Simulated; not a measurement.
## How the band gap of GeS (Pnma, No. 62) moves with the method

The reference, 1.65 eV (measured, room temperature, not corrected to a static lattice, sources range from 1.58 to 1.65; as tabulated in Setten et al. (2017), arXiv:1709.07349), includes thermal motion and spin–orbit coupling, which the levels below leave out. With elements as light as Ge and S, the coupling changes the gap little.

```json
[
 {"level (code)": "LDA", "value (eV)": "0.73 (indirect)", "cell (Å³/atom)": "18.96"},
 {"level (code)": "PBE", "value (eV)": "1.24 (direct)", "cell (Å³/atom)": "22.03"},
 {"level (code)": "PBEsol", "value (eV)": "0.82", "cell (Å³/atom)": "19.58"},
 {"level (code)": "PBE-D3(BJ)", "value (eV)": "1.23", "cell (Å³/atom)": "21.36"},
 {"level (code)": "PBE-D4", "value (eV)": "0.97", "cell (Å³/atom)": "19.98"},
 {"level (code)": "HSE06", "value (eV)": "1.71 (direct)", "cell (Å³/atom)": "21.75"},
 {"level (code)": "G0W0@PBEsol", "value (eV)": "1.57 ± 0.03 (indirect)", "cell (Å³/atom)": "20.48"}
]
```

Computed values are for a static lattice. Spin–orbit coupling is included only where a level's name says +SOC; with heavier elements it mostly lowers gaps and can invert bands.  A ± on a computed value is a rough bar: the spread of its extrapolation, a floor set from checks against published values, or a statistical error. LDA, PBE, PBEsol, PBE-D3(BJ), PBE-D4, HSE06: the gap is read on the k mesh or supercell of the run alone and can be too large. Values are at the level's own equilibrium cell; G0W0@PBEsol at the measured cell. In the PBE-D3(BJ) and PBE-D4 runs an interatomic distance lies within reach of a switch in the dispersion term (for PBE-D3(BJ) the relaxed structure sits near it), which can move the cell and with it the gap. Cutoffs and k meshes differ between the levels. The program's density-functional and Hartree–Fock values are scalar-relativistic unless marked +SOC, with PAW data made under PBE.

The program is a code for electronic structure.
